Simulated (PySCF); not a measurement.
# Glyoxal (C2H2O2): NMR shifts, electronic excitations and K edges in gas and solvents

Aim: compute the NMR shifts, electronic excitations and K edges of Glyoxal (C2H2O2) (`O=CC=O`), and see what a dielectric continuum does where one was used.

The runs use PySCF 2.14.0, with density-fitted response routines of our own; the level of theory stands in each step. All values are computed, except where a source is named. Atoms are numbered from 0 throughout.

**Experimental background.**

Loos, Lipparini, Boggio-Pasqua, Scemama, Jacquemin (2019), arXiv:1912.04173, literature columns reports, for the gas: excitation to 3A u(n->pi*) 2.5 eV; excitation to 1A u(n->pi*) 2.8 eV.

Analytical gradients for NEO-TDDFT (2021), arXiv:2105.05191, experiment column reports, for the gas: excitation to 1A u(S1) 2.72 eV.

The results are compared with them further down.

## Step 1: The molecule as given

6 atoms, charge 0, multiplicity 1; geometry from: GFN2-xTB. The atoms were then displaced at random by about 0.01 Å, so the start is not that level's minimum.

Bonds of the start (Å): O0–C1 1.22, C1–C2 1.53, C2–O3 1.17, C1–H4 1.11, C2–H5 1.10.

## Step 2: Optimising the geometry at PBE0-D3(BJ)/def2-SVP

What the job is given:

```
{"job": {"xc": "PBE0", "basis": "def2-SVP", "d3": "d3bj", "grid": 1, "shake": 0.01, "kind": "geom"}, "charge": 0, "multiplicity": 1}
O      1.413710    -0.341850     0.979360
C      0.751130    -0.061290    -0.006930
C     -0.776140     0.055190    -0.011940
O     -1.361140     0.321590    -0.984860
H      1.212210     0.114970    -1.004090
H     -1.215610    -0.118630     0.983790
```

On the command line:

```console
$ OMP_NUM_THREADS=1 python probes_run.py task.json out
```

This one command runs all jobs of the session in turn.

Log:

```text
step   0  E = -227.39619062  max force = 0.051767
step   1  E = -227.39781546  max force = 0.014490
step   2  E = -227.39847948  max force = 0.008224
step   3  E = -227.39853778  max force = 0.013359
step   4  E = -227.39924423  max force = 0.005868
step   5  E = -227.39932788  max force = 0.004195
step   6  E = -227.39951060  max force = 0.000774
step   7  E = -227.39955954  max force = 0.000592
step   8  E = -227.39960030  max force = 0.000857
step   9  E = -227.39960914  max force = 0.000521
step  10  E = -227.39961070  max force = 0.000054
optimisation converged
```

Wall time 11 s (1 thread of Intel Xeon Platinum 8488C, shared host); peak memory 0.3 GiB.

Along the way:

```
step  energy from step 0 (eV)  largest force component (eV/Å)
   0                   0.0000                          2.6620
   1                  -0.0442                          0.7451
   2                  -0.0623                          0.4229
   3                  -0.0639                          0.6869
   4                  -0.0831                          0.3017
   5                  -0.0854                          0.2157
   6                  -0.0903                          0.0398
   7                  -0.0917                          0.0304
   8                  -0.0928                          0.0441
   9                  -0.0930                          0.0268
  10                  -0.0931                          0.0028
```

Close pairs (by a distance rule), those that changed most:

```
 bond  before (Å)  after (Å)  change (Å)
C2–O3       1.166      1.199      +0.033
O0–C1       1.221      1.199      -0.022
C2–H5       1.102      1.119      +0.017
C1–C2       1.532      1.520      -0.012
C1–H4       1.113      1.119      +0.006
```

The next job starts from the end point, and lists it.

```
                         at the end point                 value
  point group (found at 0.08 Å tolerance)                   C2h
rotational constants (GHz, main isotopes)  56.025, 4.810, 4.430
                        dipole moment (D)                  0.00
```

## Step 3: Nuclear shieldings: PBE0/pcSseg-1 in cyclohexane

What the job is given:

```
{"job": {"kind": "nmr", "xc": "PBE0", "basis": "pcSseg-1", "solvent": "cyclohexane", "pop": true}, "charge": 0, "multiplicity": 1}
O      1.299191    -0.046509     1.130314
C      0.760210     0.024150     0.061260
C     -0.752154    -0.034179    -0.076129
O     -1.290948     0.034289    -1.145443
H      1.306428     0.136003    -0.908720
H     -1.298422    -0.144033     0.894085
```

Method: GIAO PBE0/pcSseg-1 NMR shielding, non-relativistic, IEF-PCM cyclohexane.

Log:

```text
coarse grid: 5584 points
cycle   1  E = -227.3256660726  dE =  6.772e-01  |g| = 9.665e-01  |ddm| = 2.203e+00
cycle   2  E = -226.6949211513  dE =  6.307e-01  |g| = 2.076e+00  |ddm| = 1.915e+00
cycle   3  E = -227.5068300926  dE = -8.119e-01  |g| = 5.814e-02  |ddm| = 1.382e+00
cycle   4  E = -227.5073133005  dE = -4.832e-04  |g| = 3.377e-02  |ddm| = 8.359e-02
cycle   5  E = -227.5075758168  dE = -2.625e-04  |g| = 5.970e-03  |ddm| = 2.633e-02
cycle   6  E = -227.5075818990  dE = -6.082e-06  |g| = 1.261e-03  |ddm| = 4.532e-03
final grid: 55576 points
cycle   7  E = -227.5522730750  dE =  1.609e-05  |g| = 1.436e-02  |ddm| = 1.307e-02
cycle   8  E = -227.5521561045  dE =  1.170e-04  |g| = 2.910e-02  |ddm| = 2.262e-02
cycle   9  E = -227.5523099007  dE = -1.538e-04  |g| = 1.937e-04  |ddm| = 1.557e-02
cycle  10  E = -227.5523099084  dE = -7.741e-09  |g| = 3.170e-05  |ddm| = 1.369e-04
cycle  11  E = -227.5523099086  dE = -1.800e-10  |g| = 1.293e-05  |ddm| = 3.923e-05
converged SCF energy = -227.5523099086

GIAO shielding tensors (ppm)
atom      isotropic    diamagn.    paramagn.     s11        s22        s33       span
  0 O     -397.227     398.555    -795.782  -1057.607   -509.442    375.369   1432.976
  1 C      -11.602     250.823    -262.425   -106.459     -4.380     76.034    182.493
  2 C      -11.607     250.850    -262.457   -106.470     -4.387     76.034    182.504
  3 O     -397.249     398.528    -795.776  -1057.610   -509.506    375.369   1432.979
  4 H       22.178      27.906      -5.729     21.414     21.929     23.190      1.776
  5 H       22.177      27.928      -5.751     21.413     21.929     23.189      1.776
```

Run time: 3.5 s. Hardware: 1 thread of Intel Xeon Platinum 8488C, shared host; peak memory 0.39 GiB.

Shifts follow as δ = σ(reference) − σ, with reference shieldings (ppm) from runs at the same level and on the same kind of geometry: 1H TMS 31.26, 13C TMS 184.8, 17O H2O 338.3. The references are single molecules in the same continuum, so shifts against H2O, NH3, PH3, H3PO4 or CFCl3 are not on the usual liquid scales and can be off by tens of ppm. Atoms listed in one row are averaged.

```
 atoms                              environment  σ (ppm)  δ (ppm)
C1, C2                 aldehyde carbonyl carbon    -11.6    196.4
H4, H5  hydrogen on an aldehyde carbonyl carbon    22.18     9.08
O0, O3                          aldehyde oxygen   -397.2    735.5
```

Charges from the same density, by scheme (e):

```
 atoms  Mulliken    IAO  Hirshfeld  ESP fit
O0, O3     -0.33  -0.35      -0.20    -0.43
C1, C2      0.21   0.22       0.14     0.41
```

Mayer bond orders: O0–C1 2.00, C1–C2 0.90, C2–O3 2.00.

## Step 4: Nuclear shieldings: PBE0/pcSseg-1 in dimethylsulfoxide

What the job is given:

```
{"job": {"kind": "nmr", "xc": "PBE0", "basis": "pcSseg-1", "solvent": "dimethylsulfoxide", "pop": false}, "charge": 0, "multiplicity": 1}
O      1.299191    -0.046509     1.130314
C      0.760210     0.024150     0.061260
C     -0.752154    -0.034179    -0.076129
O     -1.290948     0.034289    -1.145443
H      1.306428     0.136003    -0.908720
H     -1.298422    -0.144033     0.894085
```

Level: GIAO PBE0/pcSseg-1 NMR shielding, non-relativistic, IEF-PCM dimethylsulfoxide.

Log:

```text
coarse grid: 5584 points
cycle   1  E = -227.3415520249  dE =  6.614e-01  |g| = 9.454e-01  |ddm| = 2.203e+00
cycle   2  E = -226.8004752756  dE =  5.411e-01  |g| = 1.950e+00  |ddm| = 1.726e+00
cycle   3  E = -227.5119907632  dE = -7.115e-01  |g| = 5.226e-02  |ddm| = 1.234e+00
cycle   4  E = -227.5124251057  dE = -4.343e-04  |g| = 3.000e-02  |ddm| = 7.528e-02
cycle   5  E = -227.5126338068  dE = -2.087e-04  |g| = 5.031e-03  |ddm| = 2.306e-02
cycle   6  E = -227.5126380684  dE = -4.262e-06  |g| = 1.077e-03  |ddm| = 3.754e-03
final grid: 55576 points
cycle   7  E = -227.5573243614  dE =  1.347e-05  |g| = 1.377e-02  |ddm| = 1.275e-02
cycle   8  E = -227.5572258709  dE =  9.849e-05  |g| = 2.709e-02  |ddm| = 2.092e-02
cycle   9  E = -227.5573582562  dE = -1.324e-04  |g| = 1.358e-04  |ddm| = 1.412e-02
cycle  10  E = -227.5573582599  dE = -3.669e-09  |g| = 4.201e-05  |ddm| = 1.171e-04
cycle  11  E = -227.5573582603  dE = -3.582e-10  |g| = 1.171e-05  |ddm| = 4.295e-05
converged SCF energy = -227.5573582603

GIAO shielding tensors (ppm)
atom      isotropic    diamagn.    paramagn.     s11        s22        s33       span
  0 O     -370.714     399.299    -770.013  -1004.969   -484.814    377.641   1382.609
  1 C      -13.785     250.574    -264.359   -106.728    -11.938     77.312    184.040
  2 C      -13.791     250.603    -264.394   -106.739    -11.947     77.312    184.051
  3 O     -370.740     399.272    -770.012  -1004.982   -484.879    377.641   1382.623
  4 H       22.143      27.662      -5.519     21.338     21.703     23.389      2.052
  5 H       22.143      27.685      -5.542     21.336     21.703     23.388      2.052
```

It took 2.2 s on 1 thread of Intel Xeon Platinum 8488C, shared host; peak memory 0.39 GiB.

Key values: δ C1 199.3, O0 713.8, H4 9.10 ppm (means over like atoms).

## Step 5: Ultraviolet spectrum: wB97X-D/def2-SVPD

What the job is given:

```
{"job": {"kind": "uv", "xc": "wB97X-D", "basis": "def2-SVPD", "dynamic": true, "nstates": 6, "ntriplets": 0}, "charge": 0, "multiplicity": 1}
O      1.299191    -0.046509     1.130314
C      0.760210     0.024150     0.061260
C     -0.752154    -0.034179    -0.076129
O     -1.290948     0.034289    -1.145443
H      1.306428     0.136003    -0.908720
H     -1.298422    -0.144033     0.894085
```

Level: TDDFT wB97X-D/def2-SVPD, vertical, gas phase, core orbitals frozen in the response.

Log:

```text
coarse grid: 5584 points
cycle   1  E = -227.3132479006  dE =  6.981e-01  |g| = 1.047e+00  |ddm| = 2.897e+00
cycle   2  E = -226.9702068832  dE =  3.430e-01  |g| = 1.775e+00  |ddm| = 2.120e+00
cycle   3  E = -227.5443198514  dE = -5.741e-01  |g| = 5.414e-02  |ddm| = 1.318e+00
cycle   4  E = -227.5449772729  dE = -6.574e-04  |g| = 1.896e-02  |ddm| = 9.786e-02
cycle   5  E = -227.5450673246  dE = -9.005e-05  |g| = 3.952e-03  |ddm| = 3.679e-02
cycle   6  E = -227.5450729506  dE = -5.626e-06  |g| = 6.479e-04  |ddm| = 1.153e-02
final grid: 55576 points
cycle   7  E = -227.5884526024  dE = -4.393e-05  |g| = 3.480e-03  |ddm| = 5.915e-02
cycle   8  E = -227.5884522874  dE =  3.149e-07  |g| = 4.406e-03  |ddm| = 1.033e-02
cycle   9  E = -227.5884558142  dE = -3.527e-06  |g| = 5.424e-04  |ddm| = 3.232e-03
cycle  10  E = -227.5884559193  dE = -1.051e-07  |g| = 6.858e-05  |ddm| = 1.351e-03
cycle  11  E = -227.5884559220  dE = -2.718e-09  |g| = 2.069e-05  |ddm| = 1.764e-04
cycle  12  E = -227.5884559222  dE = -2.219e-10  |g| = 2.590e-06  |ddm| = 7.390e-05
converged SCF energy = -227.5884559222

Static polarisability (au): isotropic 30.998, principal 20.761 30.756 41.477

Singlet excitations
state   eV       nm        f      main configurations
  1   2.7431    452.0   0.00024   H->L 0.98
  2   4.3495    285.1   0.00000   H-1->L 0.89, H->L+1 0.10
  3   6.5868    188.2   0.00000   H->L+1 0.88, H-1->L 0.10
  4   8.1175    152.7   0.00194   H-4->L 0.95
  5   8.1250    152.6   0.31398   H-2->L 0.93
  6   8.1426    152.3   0.00000   H->L+2 0.95
```

It took 4.4 s on 1 thread of Intel Xeon Platinum 8488C, shared host; peak memory 0.45 GiB.

The orbitals next to the gap, with their largest atomic shares:

```
orbital      eV                      atoms
 HOMO−3  -15.10  O0 28 %, O3 28 %, C1 21 %
 HOMO−2  -13.55  O3 35 %, O0 35 %, C2 15 %
 HOMO−1  -11.71   O3 37 %, O0 37 %, C2 9 %
   HOMO   -9.90  O0 30 %, O3 30 %, C1 14 %
   LUMO   -1.37  O3 25 %, O0 25 %, C2 23 %
 LUMO+1    2.09  C1 30 %, C2 30 %, O0 13 %
 LUMO+2    2.59  C2 32 %, C1 32 %, O3 10 %
```

With each of the 6 states as a Gaussian band of 0.4 eV half-width at 1/e, the curve within the window shown has maxima at 153 nm (ε 13,000) L/(mol cm). Beyond the last state computed it falls off for lack of states. The curve at chosen wavelengths:

nm, ε (L/mol/cm) and a bar:
```
      147       6808 ##############################
      164       1824 ########
      181          1 
      199          0 
      216          0 
      233          0 
      250          0 
      268          0 
      285          0 
      302          0 
      319          0 
      337          0 
      354          0 
      371          1 
      388          3 
      406          5 
      423          8 
      440          9 
      457         10 
      475          9 
      492          7 
      509          5 
      526          4 
      544          3 
      561          2 
      578          1
```

Ground-state properties from the same run:

```
           property  computed
  dipole moment (D)      0.00
polarisability (Å³)      4.59
 HOMO–LUMO gap (eV)      8.53
      −ε(HOMO) (eV)      9.90
C6 with itself (au)       432
```

Measured excitation energies, for comparison:

```
       state    eV                         kind
3A_u(n->pi*)  2.50  band maximum or as reported
    1A_u(S1)  2.72               0-0 transition
1A_u(n->pi*)  2.80  band maximum or as reported
```

Sources: gas; Loos, Lipparini, Boggio-Pasqua, Scemama, Jacquemin (2019), arXiv:1912.04173, literature columns; gas; Analytical gradients for NEO-TDDFT (2021), arXiv:2105.05191, experiment column.

(Part 1 of 2 ends here.)
